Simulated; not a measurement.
We consider antifluorite Mg₂Ge, described by PBE (plane waves, PAW).

Total energies, extrapolated to zero smearing (they compare only within this program, potentials and cutoff):

```json
[
 {"system": "antifluorite Mg₂Ge, relaxed", "energy (eV/atom)": "-2714.4723"},
 {"system": "hcp Mg", "energy (eV/atom)": "-1923.8036"},
 {"system": "diamond-structure Ge", "energy (eV/atom)": "-4294.9834"}
]
```

Question: Work out the formation enthalpy per atom.

Answer: ΔH_f ≈ ΔE = -2714.4723 − [2 × (-1923.8036) + 1 × (-4294.9834)]/3 = -0.275 eV/atom (0 K, no vibrations). The reference value is -0.398 ± 0.006 eV/atom (measured, 298 K, copied from a table, unchecked, no zero-point or thermal correction; as tabulated in Wang et al. (2021), doi:10.1038/s41598-021-94550-5), a difference of +0.123 eV/atom.

The PAW data were made under PBE.

The program is a first-principles code.
